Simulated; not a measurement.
**AlP+ (doublet): correlated methods under varied settings**

What do other methods and options give for AlP+ (doublet) at this geometry, and how long do they take?

The runs use an electronic-structure code, Gaussian basis; the settings change from run to run.

9 further runs of the same task are left out: 3 that didn't finish, 6 set aside as unsound or not needed. Runs told in other sessions of the task aren't counted.

**1. What is computed**

The geometry is a PBE0/def2-TZVP stationary point (not a proven minimum) of the parent state, kept for this charge and spin.

2 atoms, charge 1, spin multiplicity 2.

Atoms are counted from 1 here; the program's logs count them from 0.

Bond lengths: Al1–P2 2.073 Å.

**2. BCCD/STO-3G**

File in.yaml:

```yaml
crystal:
  periodic: [false, false, false]
  atoms:
    - {symbol: Al, position_ang: [0.000000, 0.000000, 0.000000]}
    - {symbol: P, position_ang: [0.000000, 0.000000, 2.072600]}
basis:
  gaussian: {orbitals: STO-3G}
total_charge: 1
magnetization: {spin_polarized: false, initial_magnetization: 1}
hamiltonian: {xc: {name: PBE}}
correlation: {method: bccd, electrons: outside_noble_gas, diis_vectors: 2}
scf: {omitted_lower_state_checks: [cluster_reference]}
output: {forces: true}
```

Started as:

```bash
dft run in.yaml --threads 1 --pin off --events-out ev --progress --plain --max-ram 2393MiB
```

Standard output, shortened:

```text
Functional definition: PBE
  name "PBE"
  cite "Perdew, Burke & Ernzerhof, Phys. Rev. Lett. 77, 3865 (1996) doi:10.1103/PhysRevLett.77.3865"
  parent pbe
[...]
186 factors; integrals over basis functions are off by at most 9.2e-6 eV
[...]
mean field -15682.92373555 eV, -576.3368170140 hartree, gradient 3.0e-6 eV, S^2 0.750000; 10 other end points of the search recorded, 0 dependent functions left out
10 core orbitals not correlated: weight in the atoms' cores, before any rotation towards them, 0.999 or more for the frozen orbitals, at most 0.000 for the correlated occupied ones
reference -15663.20317628 eV, -575.6120998278 hartree; 4, 3 occupied and 4, 5 virtual orbitals, 186 factors
second order -2.43143471 eV of doubles, -0.31228810 eV of singles
cycle   1  -2.33719567 eV  change    3.8e-1 eV  update   1.8e-1
[...]
cycle  35  -2.85655465 eV  change   -9.5e-9 eV  update   1.7e-7
WARN: in the space of 8 natural orbitals, full CI finds another state of this spin 0.275 eV below this run's state, or below the method's energy where it doesn't find this run's state
WARN: the results are in doubt because among natural orbitals full CI differs from the method by -0.242 eV
[...]
Total energy: -15666.05973092 eV, -575.7170762747 hartree
Atom 0 at     0.000000     0.000000     0.000000 Å, force     0.000000    -0.000000    -0.618489 eV/Å
Atom 1 at     0.000000     0.000000     2.072600 Å, force    -0.000000     0.000000     0.618489 eV/Å
Dipole moment:     0.000000     0.000000    -0.731356 e Å
In doubt: among natural orbitals full CI differs from the method by -0.242 eV
Checks for a lower state left out: cluster_reference
```

It took 5.5 s on 1 thread of Arm Neoverse N1, shared host.

From the report: correlation -2.8566 eV; largest double amplitude 0.19. The program marks this result as in doubt; its last lines say why.

**3. BCCD(T) on ROHF/6-31G***

File in.yaml:

```yaml
crystal:
  periodic: [false, false, false]
  atoms:
    - {symbol: Al, position_ang: [0.000000, 0.000000, 0.000000]}
    - {symbol: P, position_ang: [0.000000, 0.000000, 2.072600]}
basis:
  gaussian: {orbitals: "6-31G*"}
total_charge: 1
magnetization: {spin_polarized: false, initial_magnetization: 1}
correlation: {method: bccd_t, electrons: valence}
accuracy: high
```

Same command.

Standard output, shortened:

```text
Functional definition: HF
  name "HF"
  cite "Fock, Z. Phys. 61, 126 (1930) doi:10.1007/BF01340294"
  parent pbe
[...]
618 factors; integrals over basis functions are off by at most 4.1e-9 eV
[...]
mean field -15843.61148424 eV, -582.2419828604 hartree, gradient 8.4e-8 eV, S^2 0.750000; 13 other end points of the search recorded, 0 dependent functions left out
[...]
determinant -15843.61148424 eV, -582.2419828604 hartree, with singles and doubles -15847.98777295 eV, -582.4028085038 hartree
determinant -15843.56434306 eV, -582.2402504537 hartree, with singles and doubles -15847.28276048 eV, -582.3768997736 hartree
determinant -15842.08185071 eV, -582.1857698648 hartree, with singles and doubles -15845.95989258 eV, -582.3282852751 hartree
determinant -15840.25447488 eV, -582.1186150418 hartree, with singles and doubles -15844.71395386 eV, -582.2824978714 hartree
unrestricted determinant -15845.28746835 eV, -582.3035741403 hartree, S^2 1.7892
10 core orbitals not correlated: weight in the atoms' cores, before any rotation towards them, 1.000 or more for the frozen orbitals, at most 0.000 for the correlated occupied ones
reference -15843.61148424 eV, -582.2419828604 hartree; 4, 3 occupied and 24, 25 virtual orbitals, 618 factors
second order -3.62079707 eV of doubles, -0.05311503 eV of singles
cycle   1  -4.34169067 eV  change    3.5e-2 eV  update   2.9e-2
[...]
cycle  31  -4.34812842 eV  change   1.2e-10 eV  update  4.5e-10
perturbative correction -0.28953902 eV, -0.0106403629 hartree
Total energy: -15848.24915169 eV, -582.4124139954 hartree
```

Run time: 9.5 s. Hardware: 1 thread of Arm Neoverse N1, shared host.

From the report: correlation -4.6377 eV; largest double amplitude 0.18.

**4. CCSDT(Q)/B on UHF/6-31G**

File in.yaml:

```yaml
crystal:
  periodic: [false, false, false]
  atoms:
    - {symbol: Al, position_ang: [0.000000, 0.000000, 0.000000]}
    - {symbol: P, position_ang: [0.000000, 0.000000, 2.072600]}
basis:
  gaussian: {orbitals: 6-31G}
total_charge: 1
magnetization: {spin_polarized: true, initial_magnetization: 1}
correlation: {method: ccsdt_q_b, electrons: valence}
accuracy: high
```

The command is unchanged.

Standard output, shortened:

```text
Functional definition: HF
  name "HF"
  cite "Fock, Z. Phys. 61, 126 (1930) doi:10.1007/BF01340294"
  parent pbe
[...]
515 factors; integrals over basis functions are off by at most 3.6e-9 eV
[...]
mean field -15844.10283983 eV, -582.2600398451 hartree, gradient 2.7e-8 eV, S^2 1.771699; 18 other end points of the search recorded, 0 dependent functions left out
determinant -15844.10283983 eV, -582.2600398451 hartree, with singles and doubles -15845.62070533 eV, -582.3158203734 hartree
determinant -15843.67963804 eV, -582.2444874664 hartree, with singles and doubles -15845.50720471 eV, -582.3116493025 hartree
determinant -15843.39693256 eV, -582.2340982313 hartree, with singles and doubles -15845.60684490 eV, -582.3153110119 hartree
determinant -15843.34946946 eV, -582.2323539948 hartree, with singles and doubles -15845.39087422 eV, -582.3073742360 hartree
determinant -15842.68537040 eV, -582.2079488043 hartree, with singles and doubles -15845.44508165 eV, -582.3093663222 hartree
[...]
determinant -15842.68537040 eV, -582.2079488043 hartree, with singles and doubles -15845.44888815 eV, -582.3095062083 hartree
10 core orbitals not correlated: weight in the atoms' cores, before any rotation towards them, 1.000 or more for the frozen orbitals, at most 0.000 for the correlated occupied ones
reference -15844.10283983 eV, -582.2600398451 hartree; 4, 3 occupied and 12, 13 virtual orbitals, 515 factors
second order -1.01281969 eV of doubles, -0.00000000 eV of singles
cycle   1  -1.26409500 eV  change   -2.5e-1 eV  update   6.8e-2
[...]
perturbative correction -0.01850305 eV, -0.0006799747 hartree
the amplitudes ended above the screening CCSD energy; trying again from the screening CCSD amplitudes
[...]
cycle  39  -2.00862917 eV  change  -1.9e-10 eV  update  5.2e-10
WARN: the amplitudes ended 0.375 eV above the screening CCSD of this reference; a lower solution may exist
WARN: in the space of 8 natural orbitals, full CI finds another state of this spin 0.226 eV below this run's state, or below the method's energy where it doesn't find this run's state
Total energy: -15845.34107100 eV, -582.3055440012 hartree
```

Run time: 14 s. Hardware: 1 thread of Arm Neoverse N1, shared host.

From the report: ⟨S²⟩ of the determinant 1.772 (pure doublet: 0.75); correlation -1.2382 eV; T1 0.015; largest double amplitude 0.39. The determinant of CCSDT(Q)/B (⟨S²⟩ 1.77) is far from a pure spin state, so its energy mixes those of several spin states; high orders of coupled cluster remove much of that, low ones don't. The report marks this result as in doubt.

**5. BCCD on UHF/6-31G**

Changes to in.yaml since step 4:

```diff
@@ -9,3 +9,2 @@
 magnetization: {spin_polarized: true, initial_magnetization: 1}
-correlation: {method: ccsdt_q_b, electrons: valence}
-accuracy: high
+correlation: {method: bccd, electrons: outside_noble_gas}
```

Same command.

Standard output, shortened:

```text
Functional definition: HF
  name "HF"
  cite "Fock, Z. Phys. 61, 126 (1930) doi:10.1007/BF01340294"
  parent pbe
[...]
278 factors; integrals over basis functions are off by at most 1.1e-4 eV
[...]
mean field -15844.10275435 eV, -582.2600367038 hartree, gradient 2.8e-6 eV, S^2 1.771699; 18 other end points of the search recorded, 0 dependent functions left out
determinant -15844.10275435 eV, -582.2600367038 hartree, with singles and doubles -15845.62061471 eV, -582.3158170432 hartree
determinant -15843.67955316 eV, -582.2444843469 hartree, with singles and doubles -15845.50711200 eV, -582.3116458954 hartree
determinant -15843.39683561 eV, -582.2340946687 hartree, with singles and doubles -15845.60675587 eV, -582.3153077402 hartree
determinant -15843.34937644 eV, -582.2323505761 hartree, with singles and doubles -15845.39079250 eV, -582.3073712329 hartree
determinant -15842.68528217 eV, -582.2079455619 hartree, with singles and doubles -15845.44499624 eV, -582.3093631833 hartree
[...]
determinant -15843.34937644 eV, -582.2323505761 hartree, with singles and doubles -15845.43668544 eV, -582.3090577674 hartree
determinant -15842.68528217 eV, -582.2079455619 hartree, with singles and doubles -15845.44880324 eV, -582.3095030883 hartree
10 core orbitals not correlated: weight in the atoms' cores, before any rotation towards them, 1.000 or more for the frozen orbitals, at most 0.000 for the correlated occupied ones
reference -15844.10275435 eV, -582.2600367038 hartree; 4, 3 occupied and 12, 13 virtual orbitals, 278 factors
second order -1.01280853 eV of doubles, -0.00000000 eV of singles
cycle   1  -1.59619318 eV  change   -1.2e-3 eV  update   1.5e-2
[...]
cycle  14  -1.59591665 eV  change    8.5e-7 eV  update   4.0e-6
WARN: in the space of 8 natural orbitals, full CI finds another state of this spin 0.283 eV below this run's state, or below the method's energy where it doesn't find this run's state
WARN: the results are in doubt because among natural orbitals full CI differs from the method by +0.464 eV
Total energy: -15845.69867100 eV, -582.3186855589 hartree
In doubt: among natural orbitals full CI differs from the method by +0.464 eV
```

Run time: 5.5 s. Hardware: 1 thread of Arm Neoverse N1, shared host.

From the report: ⟨S²⟩ of the determinant 1.772 (pure doublet: 0.75); correlation -1.5959 eV; largest double amplitude 0.28. The determinant of BCCD (⟨S²⟩ 1.77) is far from a pure spin state, so its energy mixes those of several spin states; that is harmless only where they are near-degenerate. Mind the lines of doubt at the end of the log.

**6. CCSDT on ROHF/6-31G**

Changes to in.yaml since step 5:

```diff
@@ -8,3 +8,3 @@
 total_charge: 1
-magnetization: {spin_polarized: true, initial_magnetization: 1}
-correlation: {method: bccd, electrons: outside_noble_gas}
+magnetization: {spin_polarized: false, initial_magnetization: 1}
+correlation: {method: ccsdt, electrons: valence}
```

The command is unchanged.

Standard output, shortened:

```text
Functional definition: HF
  name "HF"
  cite "Fock, Z. Phys. 61, 126 (1930) doi:10.1007/BF01340294"
  parent pbe
[...]
494 factors; integrals over basis functions are off by at most 8.7e-8 eV
[...]
mean field -15842.68954223 eV, -582.2081021163 hartree, gradient 5.1e-6 eV, S^2 0.750000; 13 other end points of the search recorded, 0 dependent functions left out
[...]
determinant -15842.68954223 eV, -582.2081021163 hartree, with singles and doubles -15845.45132668 eV, -582.3095958227 hartree
determinant -15842.51471013 eV, -582.2016771551 hartree, with singles and doubles -15844.54802823 eV, -582.2764002170 hartree
determinant -15841.10410650 eV, -582.1498384280 hartree, with singles and doubles -15843.07352410 eV, -582.2222131897 hartree
determinant -15839.33168175 eV, -582.0847030198 hartree, with singles and doubles -15842.15197663 eV, -582.1883469449 hartree
unrestricted determinant -15844.10283981 eV, -582.2600398444 hartree, S^2 1.7717
10 core orbitals not correlated: weight in the atoms' cores, before any rotation towards them, 1.000 or more for the frozen orbitals, at most 0.000 for the correlated occupied ones
reference -15842.68954223 eV, -582.2081021163 hartree; 4, 3 occupied and 12, 13 virtual orbitals, 494 factors
second order -2.12114409 eV of doubles, -0.01183688 eV of singles
cycle   1  -2.37478686 eV  change   -2.4e-1 eV  update   1.3e-1
[...]
cycle  22  -2.93872533 eV  change   -1.8e-7 eV  update   4.6e-7
Total energy: -15845.62826756 eV, -582.3160982802 hartree
```

It took 4.9 s on 1 thread of Arm Neoverse N1, shared host.

From the report: correlation -2.9387 eV; T1 0.052; largest double amplitude 0.22.

(Part 1 of 2 ends here.)
